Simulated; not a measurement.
Cohesive energy of some cubic alkali halides

Method: B3LYP (VWN-RPA form) (plane waves, PAW). References are measured values corrected to a static lattice.

Values in eV/atom.

```tsv
solid	reference	B3LYP (VWN-RPA form)	error (eV/atom)
rock-salt NaCl	3.34	3.03	-0.31
rock-salt KCl	3.37	3.07	-0.30
CsCl-type CsCl	3.33	2.92	-0.41
rock-salt KF	3.85	3.63	-0.22
rock-salt LiF	4.46	4.30	-0.16
rock-salt LiCl	3.59	3.30	-0.29
rock-salt NaF	3.97	3.78	-0.19
rock-salt RbCl	3.32	3.00	-0.32
```

Over these 8 solids the mean error is -0.28 eV/atom, the mean absolute error 0.28 eV/atom (median 0.30 eV/atom), and the worst case CsCl-type CsCl at -0.41 eV/atom; the value is too low in 8 of 8 cases.

All these references are brought to a static lattice.

Spin–orbit coupling is left out, also for the solids with elements from indium on (CsCl-type CsCl); its size isn't shown.

Differences are worked out from the printed values.

Free atoms are spin-polarised, in the lowest state found; at levels without +SOC their spin–orbit coupling is left out. Each level is taken at its own relaxed cell. For CsCl-type CsCl, B3LYP's relaxed cell is over a tenth larger in volume than the published one of the same phase: the functional, which lacks dispersion, binds this solid too weakly. The program's density-functional and Hartree–Fock values are scalar-relativistic unless marked +SOC, with PAW data made under PBE.

Not in this set, of the alkali halides with a reference value in our tables and a result at some level: 4 for the spin–orbit terms of free Br, In, Sn, Te, I and atoms past barium, a cut that leaves lighter open-shell atoms' terms in the errors; 2 for sources at odds; 1 for no value at B3LYP (VWN-RPA form) (not run, a failed fit, an unstable or unbound cell, or a value held back for tests). These can be a level's best or worst cases. At least 5 more with a reference value are held back for tests. Solids without a released value at any level aren't counted. Layered and molecular crystals are counted apart.

References as tabulated in Mejia-Rodriguez and Trickey (2018), arXiv:1807.09216; Doll and Stoll (1997), arXiv:cond-mat/9707218; Doll and Stoll (1998), arXiv:cond-mat/9801031. Worked out here from the CRC Handbook's enthalpies at 298 K, with a Debye model for the thermal and zero-point parts: CsCl.

The program is a code for electronic structure.
